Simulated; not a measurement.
# C4H6: one molecule under many settings, part 2 of 2

Gaussian basis; the settings change from run to run. Earlier steps stand in the parts before.

## (7) revPBE/aug-cc-pVDZ

Set apart from the defaults: unrestricted orbitals, atoms shaken by 0.15 Å.

in.yaml

```yaml
crystal:
  periodic: [false, false, false]
  atoms:
    - {symbol: C, position_ang: [-0.440433, 1.116135, -0.330106]}
    - {symbol: C, position_ang: [-0.581413, -0.588092, -0.205269]}
    - {symbol: C, position_ang: [0.076929, -0.731359, 1.105438]}
    - {symbol: C, position_ang: [0.792468, 0.391311, 0.013899]}
    - {symbol: H, position_ang: [-0.484932, 1.461388, -1.361225]}
    - {symbol: H, position_ang: [-1.081306, 1.313586, 0.331862]}
    - {symbol: H, position_ang: [-0.609941, -1.478992, -0.824738]}
    - {symbol: H, position_ang: [-0.141748, 0.168223, 1.770550]}
    - {symbol: H, position_ang: [0.563707, -1.575782, 1.331849]}
    - {symbol: H, position_ang: [1.653339, 0.247506, -0.837972]}
basis:
  gaussian: {orbitals: aug-cc-pVDZ}
magnetization: {spin_polarized: true, initial_magnetization: 0}
hamiltonian: {xc: {name: revPBE}}
output: {forces: true}
```

Launch:

```
> dft run in.yaml --threads 4 --pin off --events-out ev --progress --plain --max-ram 10444MiB
```

Output:

```text
Functional definition: revPBE
  name "revPBE"
  cite "Zhang & Yang, Phys. Rev. Lett. 80, 890 (1998) doi:10.1103/PhysRevLett.80.890"
  cite "Perdew, Burke & Ernzerhof, Phys. Rev. Lett. 77, 3865 (1996) doi:10.1103/PhysRevLett.77.3865"
  parameter kappa = 1.245
  parameter beta = 0.06672455060314922
  exchange = pbe_x(kappa = kappa, mu = beta*pi^2/3)
  correlation = pbe_c(beta = beta)
1308 factors; their error is unknown
mean field evaluation 1: about -4228.1226 eV, gradient 4.7e1 eV
mean field evaluation 2: about -4197.4745 eV, gradient 8.7e1 eV
mean field evaluation 4: about -4239.8023 eV, gradient 9.6e0 eV
mean field evaluation 8: about -4240.2599 eV, gradient 2.1e-1 eV
mean field evaluation 16: about -4240.2098 eV, gradient 3.2e-4 eV
mean field -4240.20976324 eV, -155.8248346816 hartree, gradient 1.2e-5 eV, S^2 0.000000; 0 other end points of the search recorded, 0 dependent functions left out
the calculation of the forces begins
reference -4240.20989194 eV, -155.8248394112 hartree; 15, 15 occupied and 131, 131 virtual orbitals, 1308 factors
Total energy: -4240.20989194 eV, -155.8248394112 hartree
Atom 0 at    -0.440433     1.116135    -0.330106 Å, force     4.441784    -5.405163    -6.046069 eV/Å
Atom 1 at    -0.581413    -0.588092    -0.205269 Å, force     1.070272     2.348348     0.420724 eV/Å
Atom 2 at     0.076929    -0.731359     1.105438 Å, force    -1.040868     7.510902    -2.009188 eV/Å
Atom 3 at     0.792468     0.391311     0.013899 Å, force     1.290549    -2.874128    -1.370277 eV/Å
Atom 4 at    -0.484932     1.461388    -1.361225 Å, force    -0.410615     0.514703    -0.122603 eV/Å
Atom 5 at    -1.081306     1.313586     0.331862 Å, force    -5.318928     3.089535     5.831447 eV/Å
Atom 6 at    -0.609941    -1.478992    -0.824738 Å, force     0.143570     0.324383    -1.082134 eV/Å
Atom 7 at    -0.141748     0.168223     1.770550 Å, force    -0.277552    -2.064957     0.736808 eV/Å
Atom 8 at     0.563707    -1.575782     1.331849 Å, force     2.131339    -3.451807     1.471058 eV/Å
Atom 9 at     1.653339     0.247506    -0.837972 Å, force    -2.029551     0.008184     2.170234 eV/Å
Dipole moment:     0.016874    -0.069936    -0.105187 e Å
```

It took 2.4 s on 4 threads of Arm Neoverse V1, shared host; peak memory 0.37 GiB.

Largest force 9.247 eV/Å, dipole 0.61 D, ⟨S²⟩ 0.000.

## (8) B3LYP5/def2-SVPD

Set apart from the defaults: a point charge of 2.00 e beside it.

in.yaml

```yaml
crystal:
  periodic: [false, false, false]
  atoms:
    - {symbol: C, position_ang: [-0.500377, 0.926244, -0.506260]}
    - {symbol: C, position_ang: [-0.480010, -0.553588, -0.339848]}
    - {symbol: C, position_ang: [0.234308, -0.614340, 0.965551]}
    - {symbol: C, position_ang: [0.762261, 0.222709, -0.147383]}
    - {symbol: H, position_ang: [-0.581040, 1.306730, -1.520289]}
    - {symbol: H, position_ang: [-0.999091, 1.537522, 0.247146]}
    - {symbol: H, position_ang: [-0.700908, -1.335337, -1.047861]}
    - {symbol: H, position_ang: [-0.206766, -0.123928, 1.834428]}
    - {symbol: H, position_ang: [0.772096, -1.530703, 1.190479]}
    - {symbol: H, position_ang: [1.699516, 0.164691, -0.675963]}
basis:
  gaussian: {orbitals: def2-SVPD, point_charges: [{charge: 2.00, position_ang: [5.962, -0.212, -0.936]}]}
hamiltonian: {xc: {name: B3LYP5}}
output: {forces: true}
```

The command is unchanged.

Output:

```text
Functional definition: B3LYP5
  name "B3LYP5"
  cite "Stephens, Devlin, Chabalowski & Frisch, J. Phys. Chem. 98, 11623 (1994) doi:10.1021/j100096a001"
  cite "Becke, Phys. Rev. A 38, 3098 (1988) doi:10.1103/PhysRevA.38.3098"
  cite "Lee, Yang & Parr, Phys. Rev. B 37, 785 (1988) doi:10.1103/PhysRevB.37.785"
  cite "Vosko, Wilk & Nusair, Can. J. Phys. 58, 1200 (1980) doi:10.1139/p80-159"
  parameter a0 = 0.2
  parameter ax = 0.72
  parameter ac = 0.81
  exchange = (1 - a0 - ax)*slater_x + ax*b88_x + a0*exact_x
  correlation = (1 - ac)*vwn5_c + ac*lyp_c
1060 factors; their error is unknown
mean field evaluation 1: about -4230.8564 eV, gradient 5.2e1 eV
mean field evaluation 2: about -4223.6474 eV, gradient 7.5e1 eV
mean field evaluation 4: about -4237.9562 eV, gradient 2.8e0 eV
mean field evaluation 8: about -4237.9707 eV, gradient 5.8e-2 eV
mean field evaluation 16: about -4237.9321 eV, gradient 3.0e-5 eV
mean field -4237.93212097 eV, -155.7411328721 hartree, gradient 3.0e-5 eV, S^2 0.000000; 0 other end points of the search recorded, 0 dependent functions left out
the calculation of the forces begins
reference -4237.93234871 eV, -155.7411412412 hartree; 15, 15 occupied and 113, 113 virtual orbitals, 1060 factors
Total energy: -4237.93234871 eV, -155.7411412412 hartree
Atom 0 at    -0.500377     0.926244    -0.506260 Å, force    -0.181245     0.280262    -0.154491 eV/Å
Atom 1 at    -0.480010    -0.553588    -0.339848 Å, force    -0.032494    -0.112723    -0.053715 eV/Å
Atom 2 at     0.234308    -0.614340     0.965551 Å, force     0.000479    -0.157421     0.287361 eV/Å
Atom 3 at     0.762261     0.222709    -0.147383 Å, force     0.204571     0.272764     0.216956 eV/Å
Atom 4 at    -0.581040     1.306730    -1.520289 Å, force    -0.102216     0.092652    -0.261800 eV/Å
Atom 5 at    -0.999091     1.537522     0.247146 Å, force    -0.086980     0.159373     0.137093 eV/Å
Atom 6 at    -0.700908    -1.335337    -1.047861 Å, force    -0.137944    -0.237717    -0.179288 eV/Å
Atom 7 at    -0.206766    -0.123928     1.834428 Å, force    -0.059533     0.074609     0.223772 eV/Å
Atom 8 at     0.772096    -1.530703     1.190479 Å, force     0.062239    -0.336686     0.109017 eV/Å
Atom 9 at     1.699516     0.164691    -0.675963 Å, force     0.447065    -0.062975    -0.362107 eV/Å
Dipole moment:    -0.324475    -0.067227    -0.049425 e Å
```

Wall time 1.5 s (4 threads of Arm Neoverse V1, shared host); peak memory 0.37 GiB.

Largest force 0.579 eV/Å, dipole 1.61 D.

## (9) B97/pcseg-2

This run has high accuracy.

Changes to in.yaml since step 8:

```diff
@@ -14,4 +14,5 @@
 basis:
-  gaussian: {orbitals: def2-SVPD, point_charges: [{charge: 2.00, position_ang: [5.962, -0.212, -0.936]}]}
-hamiltonian: {xc: {name: B3LYP5}}
+  gaussian: {orbitals: pcseg-2}
+hamiltonian: {xc: {name: B97}}
+accuracy: high
 output: {forces: true}
```

Same command.

Output:

```text
Functional definition: B97
  name "B97"
  cite "Becke, J. Chem. Phys. 107, 8554 (1997) doi:10.1063/1.475007"
  parameter cx = 0.1943
  parameter cx0 = 0.8094
  parameter cx1 = 0.5073
  parameter cx2 = 0.7481
  parameter css0 = 0.1737
  parameter css1 = 2.3487
  parameter css2 = -2.4868
  parameter cos0 = 0.9454
  parameter cos1 = 0.7471
  parameter cos2 = -4.5961
  exchange = spin_sum(e_x_unif_s*poly(b97_u_x, cx0, cx1, cx2)) + cx*exact_x
  correlation = spin_sum(e_c_pw_same_spin*poly(b97_u_same, css0, css1, css2))
      + integral(e_c_pw_opposite_spin*poly(b97_u_opposite, cos0, cos1, cos2))
3741 factors; integrals over basis functions are off by at most 3.4e-9 eV
mean field evaluation 1: about -4233.2316 eV, gradient 6.6e1 eV
mean field evaluation 2: about -4222.5626 eV, gradient 9.2e1 eV
mean field evaluation 4: about -4243.5783 eV, gradient 3.7e0 eV
mean field evaluation 8: about -4243.6043 eV, gradient 1.3e-1 eV
mean field evaluation 16: about -4243.6043 eV, gradient 9.1e-6 eV
mean field -4243.60434891 eV, -155.9495834043 hartree, gradient 2.4e-8 eV, S^2 0.000000; 0 other end points of the search recorded, 0 dependent functions left out
the calculation of the forces begins
reference -4243.60435167 eV, -155.9495835056 hartree; 15, 15 occupied and 189, 189 virtual orbitals, 3741 factors
Total energy: -4243.60435167 eV, -155.9495835056 hartree
Atom 0 at    -0.500377     0.926244    -0.506260 Å, force    -0.279150     0.486827    -0.161806 eV/Å
Atom 1 at    -0.480010    -0.553588    -0.339848 Å, force    -0.500897    -0.527823    -0.302453 eV/Å
Atom 2 at     0.234308    -0.614340     0.965551 Å, force     0.066030    -0.236991     0.529700 eV/Å
Atom 3 at     0.762261     0.222709    -0.147383 Å, force     0.739951     0.247585    -0.110208 eV/Å
Atom 4 at    -0.581040     1.306730    -1.520289 Å, force    -0.012234     0.020226    -0.002616 eV/Å
Atom 5 at    -0.999091     1.537522     0.247146 Å, force    -0.017321     0.030733    -0.012161 eV/Å
Atom 6 at    -0.700908    -1.335337    -1.047861 Å, force    -0.013394    -0.006476    -0.000093 eV/Å
Atom 7 at    -0.206766    -0.123928     1.834428 Å, force     0.005235    -0.016565     0.033025 eV/Å
Atom 8 at     0.772096    -1.530703     1.190479 Å, force     0.000494    -0.006464     0.022882 eV/Å
Atom 9 at     1.699516     0.164691    -0.675963 Å, force     0.011287     0.008947     0.003731 eV/Å
Dipole moment:     0.063766    -0.074751    -0.110074 e Å
```

Run time: 22 s. Hardware: 4 threads of Arm Neoverse V1, shared host; peak memory 1.3 GiB.

Largest force 0.788 eV/Å, dipole 0.71 D.

## (10) BLYP/def2-SVP

Changes to in.yaml since step 9:

```diff
@@ -14,5 +14,3 @@
 basis:
-  gaussian: {orbitals: pcseg-2}
-hamiltonian: {xc: {name: B97}}
-accuracy: high
-output: {forces: true}
+  gaussian: {orbitals: def2-SVP}
+hamiltonian: {xc: {name: BLYP}}
```

Same command.

Output:

```text
Functional definition: BLYP
  name "BLYP"
  cite "Becke, Phys. Rev. A 38, 3098 (1988) doi:10.1103/PhysRevA.38.3098"
  cite "Lee, Yang & Parr, Phys. Rev. B 37, 785 (1988) doi:10.1103/PhysRevB.37.785"
  parameter beta = 0.0042
  parameter a = 0.04918
  parameter b = 0.132
  parameter c = 0.2533
  parameter d = 0.349
  exchange = b88_x(beta = beta)
  correlation = lyp_c(a = a, b = b, c = c, d = d)
980 factors; their error is unknown
mean field evaluation 1: about -4227.6740 eV, gradient 6.1e1 eV
mean field evaluation 2: about -4211.9260 eV, gradient 1.0e2 eV
mean field evaluation 4: about -4238.0046 eV, gradient 3.2e0 eV
mean field evaluation 8: about -4238.0249 eV, gradient 3.1e-2 eV
mean field evaluation 16: about -4237.9545 eV, gradient 1.1e-5 eV
mean field -4237.95448170 eV, -155.7419546138 hartree, gradient 8.3e-6 eV, S^2 0.000000; 0 other end points of the search recorded, 0 dependent functions left out
reference -4237.95473910 eV, -155.7419640731 hartree; 15, 15 occupied and 71, 71 virtual orbitals, 980 factors
Total energy: -4237.95473910 eV, -155.7419640731 hartree
```

Wall time 0.6 s (4 threads of Arm Neoverse V1, shared host); peak memory 0.37 GiB.

## (11) The runs in one table

```csv
level,charge,multiplicity,geometry,functions,energy (eV),time
LC-wPBE/def2-mTZVPP,0,1,relaxed,106,-4242.265,1.3 s
r2SCANh/def2-mTZVP,-1,2,relaxed,94,-4238.594,22 s
PBEsol/6-31++G**,1,2,scaled,112,-4209.714,1.4 s
B2GP-PLYP/def2-mTZVPP,-1,2,relaxed,106,-4234.325,29 s
B2PLYP/cc-pVDZ,0,1,"relaxed, point charge",86,-4238.688,11 s
revPBE/aug-cc-pVDZ,0,1,shaken,146,-4240.210,2.4 s
B3LYP5/def2-SVPD,0,1,"relaxed, point charge",128,-4237.932,1.5 s
B97/pcseg-2,0,1,relaxed,204,-4243.604,22 s
BLYP/def2-SVP,0,1,relaxed,86,-4237.955,0.6 s
```

## (12) What came out

This closing draws on all 2 parts.

```
                                         quantity                        value
                                             runs                            9
                                         quickest         BLYP/def2-SVP, 0.6 s
                                          slowest  B2GP-PLYP/def2-mTZVPP, 29 s
spread of total energies, same state and geometry                       5.6 eV
```

**Reading.** B2GP-PLYP/def2-mTZVPP took 48 times as long as BLYP/def2-SVP. The jobs differ in tasks and options as well as level. Total energies at one charge and spin differ by 6 eV between levels, so only differences within one level mean anything. At the PBE0-D4/def2-TZVP geometry and in the same state, runs without warnings or point charges leave forces up to 0.79 eV/Å (B97/pcseg-2), against 9.2 eV/Å where the atoms were moved.
